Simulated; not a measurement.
# AlH₄+ (triplet): correlated methods under varied settings at distance Al1–H5 = 2.032 Å

Aim: run AlH₄+ (triplet) at one geometry under a spread of methods and options, and see what each costs and gives.

Program: an electronic-structure code, Gaussian basis. Level of theory: the settings change from run to run. These are calculated values, not measurements.

21 further runs of the same task are left out: 12 for a known fault of the program, 8 that didn't finish, 1 set aside as unsound or not needed.

### Step 1. The system

The geometry derives from a PBE0/def2-TZVP stationary point (not a proven minimum). One bond is set to the value named and the two fragments are kept rigid.

5 atoms, charge 1, spin multiplicity 3.

Atoms are counted from 1 here; the program's logs count them from 0.

Bond lengths: Al1–H2 1.663 Å, Al1–H3 1.663 Å, Al1–H4 1.663 Å. Angles: H2–Al1–H3 135.7°, H2–Al1–H4 64.5°, H3–Al1–H4 135.7°.

### Step 2. CASSCF(4,6)/cc-pVDZ

Contents of in.yaml:

```yaml
crystal:
  periodic: [false, false, false]
  atoms:
    - {symbol: Al, position_ang: [-0.004563, 0.010129, 0.004480]}
    - {symbol: H, position_ang: [0.616617, 1.420558, 0.630397]}
    - {symbol: H, position_ang: [-0.629517, -1.397287, 0.633415]}
    - {symbol: H, position_ang: [-0.634458, 1.413650, -0.628218]}
    - {symbol: H, position_ang: [0.769516, -1.708070, -0.755531]}
basis:
  gaussian: {orbitals: cc-pVDZ, fitting: {mean_field: def2-universal-jkfit}}
total_charge: 1
magnetization: {spin_polarized: false, initial_magnetization: 2}
correlation: {active_space: {window: {electrons: 4, orbitals: 6}}}
scf: {lower_state_search: light}
```

Run with:

```sh
$ dft run in.yaml --threads 1 --pin off --events-out ev --progress --plain --max-ram 2393MiB
```

Standard output:

```text
Functional definition: HF
  name "HF"
  cite "Fock, Z. Phys. 61, 126 (1930) doi:10.1007/BF01340294"
  parent pbe
  exchange = exact_x
  correlation = 0
200 factors; integrals over basis functions are off by at most 5.0e-1 eV
mean field evaluation 1: about -6632.0870 eV, gradient 7.4e0 eV
mean field evaluation 2: about -6632.6147 eV, gradient 2.1e0 eV
mean field evaluation 4: about -6632.7425 eV, gradient 8.0e-1 eV
mean field evaluation 8: about -6630.6280 eV, gradient 1.0e1 eV
mean field -6632.77448686 eV, -243.7499665359 hartree, gradient 9.5e-7 eV, S^2 2.000000; 2 other end points of the search recorded, 0 dependent functions left out
reference -6632.77448686 eV, -243.7499665359 hartree; 9, 7 occupied and 29, 31 virtual orbitals, 200 factors
state -6633.69973502 eV, -243.7839687787 hartree
Total energy: -6633.69973502 eV, -243.7839687787 hartree
```

It took 0.6 s on 1 thread of Arm Neoverse V1, shared host.

From the report: 225 determinants; active occupations 1.96, 1.00, 1.00, 0.03, 0.01, 0.01.

### Step 3. MRCISD+Q(relaxed)(4,4)/STO-3G

in.yaml: that of step 2 with these lines changed.

```diff
@@ -9,6 +9,5 @@
 basis:
-  gaussian: {orbitals: cc-pVDZ, fitting: {mean_field: def2-universal-jkfit}}
+  gaussian: {orbitals: STO-3G, point_charges: [{charge: 0.50, position_ang: [3.331, 0.481, 0.496]}]}
 total_charge: 1
 magnetization: {spin_polarized: false, initial_magnetization: 2}
-correlation: {active_space: {window: {electrons: 4, orbitals: 6}}}
-scf: {lower_state_search: light}
+correlation: {method: fic_mrcisd_q_relaxed, electrons: valence, active_space: {window: {electrons: 4, orbitals: 4}}}
```

Launched as before.

Standard output:

```text
Functional definition: HF
  name "HF"
  cite "Fock, Z. Phys. 61, 126 (1930) doi:10.1007/BF01340294"
  parent pbe
  exchange = exact_x
  correlation = 0
142 factors; integrals over basis functions are off by at most 6.6e-5 eV
mean field evaluation 1: about -6551.2114 eV, gradient 8.6e0 eV
mean field evaluation 2: about -6551.2256 eV, gradient 8.5e0 eV
mean field evaluation 4: about -6551.8862 eV, gradient 1.2e0 eV
mean field evaluation 8: about -6551.9426 eV, gradient 1.0e-1 eV
mean field -6551.94170071 eV, -240.7794164355 hartree, gradient 2.2e-6 eV, S^2 2.000000; 0 other end points of the search recorded, 0 dependent functions left out
reference -6551.94170071 eV, -240.7794164355 hartree; 9, 7 occupied and 4, 6 virtual orbitals, 142 factors
state -6552.66318354 eV, -240.8059304406 hartree
contracted CI cycle   1: correlation 0.00000000 eV, 0.0000000000 hartree, residual 5.44e0 eV
contracted CI cycle   2: correlation -1.05198402 eV, -0.0386596996 hartree, residual 1.61e0 eV
contracted CI cycle   3: correlation -1.16399984 eV, -0.0427762053 hartree, residual 5.93e-1 eV
contracted CI cycle   4: correlation -1.18261244 eV, -0.0434602055 hartree, residual 3.19e-1 eV
contracted CI cycle   5: correlation -1.18818372 eV, -0.0436649463 hartree, residual 1.70e-1 eV
contracted CI cycle   6: correlation -1.18935362 eV, -0.0437079395 hartree, residual 6.52e-2 eV
contracted CI cycle   7: correlation -1.18953357 eV, -0.0437145524 hartree, residual 3.02e-2 eV
contracted CI cycle   8: correlation -1.18957694 eV, -0.0437161463 hartree, residual 1.52e-2 eV
contracted CI cycle   9: correlation -1.18958602 eV, -0.0437164800 hartree, residual 5.42e-3 eV
contracted CI cycle  10: correlation -1.18958710 eV, -0.0437165197 hartree, residual 1.88e-3 eV
contracted CI cycle  11: correlation -1.18958725 eV, -0.0437165251 hartree, residual 7.76e-4 eV
state -6552.66318354 eV, -240.8059304406 hartree; corrected -6553.93284609 eV, -240.8525896785 hartree
state -6552.63923081 eV, -240.8050501938 hartree
contracted CI cycle   1: correlation -0.00000000 eV, -0.0000000000 hartree, residual 5.51e0 eV
contracted CI cycle   2: correlation -1.13325210 eV, -0.0416462467 hartree, residual 1.44e0 eV
contracted CI cycle   3: correlation -1.21580993 eV, -0.0446801910 hartree, residual 4.52e-1 eV
contracted CI cycle   4: correlation -1.22572512 eV, -0.0450445675 hartree, residual 2.23e-1 eV
contracted CI cycle   5: correlation -1.22843445 eV, -0.0451441334 hartree, residual 1.16e-1 eV
contracted CI cycle   6: correlation -1.22912100 eV, -0.0451693635 hartree, residual 5.43e-2 eV
contracted CI cycle   7: correlation -1.22925227 eV, -0.0451741877 hartree, residual 2.37e-2 eV
contracted CI cycle   8: correlation -1.22928083 eV, -0.0451752373 hartree, residual 1.11e-2 eV
contracted CI cycle   9: correlation -1.22928604 eV, -0.0451754286 hartree, residual 4.04e-3 eV
contracted CI cycle  10: correlation -1.22928662 eV, -0.0451754499 hartree, residual 1.40e-3 eV
contracted CI cycle  11: correlation -1.22928670 eV, -0.0451754531 hartree, residual 6.46e-4 eV
state -6552.63923081 eV, -240.8050501938 hartree; corrected -6553.94371947 eV, -240.8529892680 hartree
state -6552.63923081 eV, -240.8050501938 hartree; corrected -6553.94371947 eV, -240.8529892680 hartree
WARN: the results are in doubt because another end's mean lies 0.024 eV lower, and its corrected mean 0.011 eV higher
Total energy: -6553.94371947 eV, -240.8529892680 hartree
In doubt: another end's mean lies 0.024 eV lower, and its corrected mean 0.011 eV higher
```

Run time: 0.33 s. Hardware: 1 thread of Arm Neoverse V1, shared host.

From the report: 36 determinants; active occupations 1.94, 1.00, 1.00, 0.05. Mind the lines of doubt at the end of the log.

### Step 4. HF/STO-3G

Contents of in.yaml:

```yaml
crystal:
  periodic: [false, false, false]
  atoms:
    - {symbol: Al, position_ang: [-0.004563, 0.010129, 0.004480]}
    - {symbol: H, position_ang: [0.616617, 1.420558, 0.630397]}
    - {symbol: H, position_ang: [-0.629517, -1.397287, 0.633415]}
    - {symbol: H, position_ang: [-0.634458, 1.413650, -0.628218]}
    - {symbol: H, position_ang: [0.769516, -1.708070, -0.755531]}
basis:
  gaussian: {orbitals: STO-3G}
total_charge: 1
magnetization: {spin_polarized: true, initial_magnetization: 2}
hamiltonian: {xc: hf}
accuracy: high
output: {orbitals: {seedname: orbitals}}
```

Launched as before.

Standard output:

```text
Functional definition: HF
  name "HF"
  cite "Fock, Z. Phys. 61, 126 (1930) doi:10.1007/BF01340294"
  parent pbe
  exchange = exact_x
  correlation = 0
201 factors; integrals over basis functions are off by at most 1.5e-8 eV
mean field evaluation 1: about -6553.3767 eV, gradient 8.2e0 eV
mean field evaluation 2: about -6553.3895 eV, gradient 8.1e0 eV
mean field evaluation 4: about -6554.3649 eV, gradient 1.4e0 eV
mean field evaluation 8: about -6554.4331 eV, gradient 5.9e-3 eV
mean field evaluation 16: about -6554.4307 eV, gradient 2.3e-8 eV
mean field -6554.43066748 eV, -240.8708842772 hartree, gradient 2.3e-8 eV, S^2 2.059140; 0 other end points of the search recorded, 0 dependent functions left out
reference -6554.43066748 eV, -240.8708842772 hartree; 9, 7 occupied and 4, 6 virtual orbitals, 201 factors
Total energy: -6554.43066748 eV, -240.8708842772 hartree
```

It took 0.09 s on 1 thread of Arm Neoverse V1, shared host.

From the report: ⟨S²⟩ of the determinant 2.059 (pure triplet: 2.00).

### Step 5. NEVPT2(2,7)/cc-pVDZ

in.yaml: that of step 4 with these lines changed.

```diff
@@ -9,7 +9,6 @@
 basis:
-  gaussian: {orbitals: STO-3G}
+  gaussian: {orbitals: cc-pVDZ}
 total_charge: 1
-magnetization: {spin_polarized: true, initial_magnetization: 2}
-hamiltonian: {xc: hf}
-accuracy: high
-output: {orbitals: {seedname: orbitals}}
+magnetization: {spin_polarized: false, initial_magnetization: 2}
+hamiltonian: {pseudopotentials: {relativity: none}}
+correlation: {method: sc_nevpt2, electrons: outside_noble_gas, active_space: {window: {electrons: 2, orbitals: 7}, states: [{multiplicity: 3, weights: [1, 1, 1]}], root: 1}}
```

The command is unchanged.

Standard output:

```text
Functional definition: HF
  name "HF"
  cite "Fock, Z. Phys. 61, 126 (1930) doi:10.1007/BF01340294"
  parent pbe
  exchange = exact_x
  correlation = 0
720 factors; integrals over basis functions are off by at most 2.3e-7 eV
mean field evaluation 1: about -6632.0835 eV, gradient 7.4e0 eV
mean field evaluation 2: about -6632.0855 eV, gradient 7.4e0 eV
mean field evaluation 4: about -6632.7092 eV, gradient 1.2e0 eV
mean field evaluation 8: about -6632.7738 eV, gradient 5.3e-4 eV
mean field evaluation 16: about -6630.6867 eV, gradient 9.7e0 eV
mean field -6632.77375451 eV, -243.7499396226 hartree, gradient 1.2e-6 eV, S^2 2.000000; 2 other end points of the search recorded, 0 dependent functions left out
reference -6632.77375451 eV, -243.7499396226 hartree; 9, 7 occupied and 29, 31 virtual orbitals, 720 factors
state -6632.67899625 eV, -243.7464573207 hartree
state -6626.21071978 eV, -243.5087525449 hartree
state -6625.96977441 eV, -243.4998979661 hartree
state -6632.67899625 eV, -243.7464573207 hartree; corrected -6634.85663851 eV, -243.8264841977 hartree
state -6626.21071978 eV, -243.5087525449 hartree; corrected -6628.70236289 eV, -243.6003187404 hartree
state -6625.96977441 eV, -243.4998979661 hartree; corrected -6628.54014329 eV, -243.5943572802 hartree
Total energy: -6628.70236289 eV, -243.6003187404 hartree
```

It took 2.7 s on 1 thread of Arm Neoverse V1, shared host.


### Step 6. NEVPT2(2,4)/6-31G*

Contents of in.yaml:

```yaml
crystal:
  periodic: [false, false, false]
  atoms:
    - {symbol: Al, position_ang: [-0.004563, 0.010129, 0.004480]}
    - {symbol: H, position_ang: [0.616617, 1.420558, 0.630397]}
    - {symbol: H, position_ang: [-0.629517, -1.397287, 0.633415]}
    - {symbol: H, position_ang: [-0.634458, 1.413650, -0.628218]}
    - {symbol: H, position_ang: [0.769516, -1.708070, -0.755531]}
basis:
  gaussian: {orbitals: "6-31G*"}
total_charge: 1
magnetization: {spin_polarized: false, initial_magnetization: 2}
correlation: {method: sc_nevpt2, electrons: all, active_space: {window: {electrons: 2, orbitals: 4}, states: [{multiplicity: 3, weights: [1, 1, 1]}], root: 2}}
scf: {lower_state_search: full}
```

The command is unchanged.

Standard output:

```text
Functional definition: HF
  name "HF"
  cite "Fock, Z. Phys. 61, 126 (1930) doi:10.1007/BF01340294"
  parent pbe
  exchange = exact_x
  correlation = 0
511 factors; integrals over basis functions are off by at most 1.7e-7 eV
mean field evaluation 1: about -6631.6064 eV, gradient 7.1e0 eV
mean field evaluation 2: about -6631.6116 eV, gradient 7.1e0 eV
mean field evaluation 4: about -6632.1836 eV, gradient 1.1e0 eV
mean field evaluation 8: about -6632.2369 eV, gradient 3.2e-4 eV
mean field evaluation 16: about -6610.1734 eV, gradient 3.0e1 eV
mean field evaluation 32: about -6632.2297 eV, gradient 1.4e-1 eV
mean field -6632.23687721 eV, -243.7302097457 hartree, gradient 8.3e-7 eV, S^2 2.000000; 4 other end points of the search recorded, 0 dependent functions left out
reference -6632.23687721 eV, -243.7302097457 hartree; 9, 7 occupied and 18, 20 virtual orbitals, 511 factors
state -6632.13374367 eV, -243.7264196582 hartree
state -6625.49880626 eV, -243.4825902057 hartree
state -6625.22772207 eV, -243.4726280455 hartree
state -6632.13374367 eV, -243.7264196582 hartree; corrected -6633.96753099 eV, -243.7938100993 hartree
state -6625.49880626 eV, -243.4825902057 hartree; corrected -6627.84709296 eV, -243.5688881502 hartree
state -6625.22772207 eV, -243.4726280455 hartree; corrected -6627.64308821 eV, -243.5613911138 hartree
Total energy: -6627.64308821 eV, -243.5613911138 hartree
```

Run time: 0.57 s. Hardware: 1 thread of Arm Neoverse V1, shared host.

From the report: 6 determinants; active occupations (of the averaged states) 0.67, 0.67, 0.66, 0.01.

### Step 7. All runs side by side

Where basis and cores are those of an earlier FCI/cc-pVDZ run (-6635.5289 eV), and the state is the same kind, the miss against it is given. † marks a result that the program doubts.

| level | correlated | functions | energy (eV) | from FCI (meV) | time |
| --- | --- | --- | --- | --- | --- |
| CASSCF(4,6)/cc-pVDZ |  | 38 | -6633.6997 | 1829.2 | 0.6 s |
| MRCISD+Q(relaxed)(4,4)/STO-3G (beside a point charge) † | valence | 13 | -6553.9437 |  | 0.33 s |
| HF/STO-3G |  | 13 | -6554.4307 |  | 0.09 s |
| NEVPT2(2,7)/cc-pVDZ (excited root 1 of an average) | outside noble gas | 38 | -6628.7024 |  | 2.7 s |
| NEVPT2(2,4)/6-31G* (excited root 2 of an average) | all | 27 | -6627.6431 |  | 0.57 s |

### Step 8. Summary of results

| quantity | value |
| --- | --- |
| runs | 5 |
| quickest | HF/STO-3G, 0.09 s |
| slowest | NEVPT2(2,7)/cc-pVDZ (excited root 1 of an average), 2.7 s |

**Reading.** Total energies in different bases, with other cores or another treatment of relativity can't be set against each other. NEVPT2(2,7)/cc-pVDZ (excited root 1 of an average) took 30 times as long as HF/STO-3G; the jobs differ in more than the method. Hartree-Fock, CASSCF and CASCI lack dynamic correlation by design.
